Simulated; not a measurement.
# ZrS₂, first-principles data

ZrS2:
```yaml
crystal:
  lattice:
    - [3.68035, 0.00000, 0.00000]
    - [-1.84018, 3.18728, 0.00000]
    - [0.00000, 0.00000, 5.93347]
  atoms:
    - { symbol: Zr, position: [0.00000, 0.00000, 0.00000] }
    - { symbol: S, position: [0.33333, 0.66667, 0.24241] }
    - { symbol: S, position: [0.66667, 0.33333, 0.75759] }
```

Space group P-3m1 (No. 164), CdI2 type; conventional cell a = 3.680 Å, b = 3.680 Å, c = 5.933 Å, α = 90.00°, β = 90.00°, γ = 120.00°.

Method: r²SCAN+D4 (plane waves, PAW). The cell and atoms are relaxed at this level. Other levels are named where they apply.

Cell and energy:

```yaml
volume_per_atom: 23.20 Å³
density: 3.71 g/cm³
Formation energy from the elements (no fitted shifts): -1.81 eV/atom
```

Electronic structure:

```yaml
band_gap: 1.26 eV (indirect)
valence_band_maximum: on the K–Γ line, 83 % of the way from K
conduction_band_minimum: at L (3 equivalent valleys)
smallest_direct_gap_on_the_standard_path: 1.88 eV
electron_effective_mass: 0.33, 1.0, 2.7 mₑ (principal values)
Electron effective mass with spin–orbit coupling: 0.33, 1.0, 2.7 mₑ (principal values)
Hole effective mass with spin–orbit coupling: 0.35, 1.5, 26 mₑ (principal values)
HSE06 gap on the r²SCAN+D4 cell: 1.75 eV
Gap with spin–orbit coupling: 1.25 eV
```

Mechanics:

```yaml
Bulk modulus (Birch–Murnaghan fit): 23.3 GPa
Pressure derivative B′: 12.7
Elastic constants (relaxed ions, GPa): C11 = 140, C12 = 27.5, C13 = 6.4, C14 = -2.2, C33 = 29.2, C44 = 7.8
mechanical_stability: stable (all eigenvalues of C positive)
hill_bulk_and_shear_moduli: 33.7 and 23.3 GPa
Young's modulus: 56.8 GPa
Poisson's ratio: 0.22
debye_temperature_from_the_elastic_constants: 289 K
```

Dielectric response:

```yaml
Electronic dielectric constant ε∞ (DFPT): 9.42 (xx = yy), 4.83 (zz)
Static dielectric constant ε0 (ions relaxed, cell fixed): 42.3 (xx = yy), 5.47 (zz)
Born charges (a third of the trace): Zr +5.14, S -2.57 e
```

Phonons:

```yaml
Highest zone-centre frequency (without LO–TO term): 328 cm⁻¹
zone_centre_stability: no imaginary mode at Γ
dynamical_stability_on_the_path: stable (no imaginary branch)
zero_point_energy: 40.4 meV/atom
Vibrational entropy at 300 K: 28.5 J/(K·mol of atoms)
```

Charges:

```yaml
bader_charges: Zr +2.20, S -1.10 e
```

Measured values beside these (the calculation is for a static lattice, so differences also hold thermal and zero-point effects unless the basis says static lattice):

| quantity | measured | r²SCAN+D4 | basis and source |
|---|---|---|---|
| gap (eV) | 1.70 | 1.26 (1.25 with spin–orbit coupling); HSE06 1.75 | fundamental, indirect; temperature not stated; as given in Miłosz Rybak, Tomasz Woźniak, Magdalena Birowska et al., Nanomaterials (2022), arXiv:2210.12074 |
| a (Å) | 3.662 | 3.680 | temperature not stated; as given in Torbjörn Björkman, The Journal of Chemical Physics (2014), arXiv:1406.2436 |
| c (Å) | 5.805 | 5.933 | temperature not stated; as given in Torbjörn Björkman, The Journal of Chemical Physics (2014), arXiv:1406.2436 |
| ΔH_f (eV/atom) | -1.96 | -1.81 | room temperature; 298 K; as given in Yubo Zhang, Daniil A. Kitchaev, Julia Yang et al., npj Computational Materials (2018), doi:10.1038/s41524-018-0065-z |

The cell was relaxed with r²SCAN+D4 under the symmetry of its start. The run is not spin-polarised. The references are the lowest solids computed at this level, not always the standard phases. Spin–orbit coupling is left out wherever it is not named.

Potentials: the later of the program's two PAW sets.
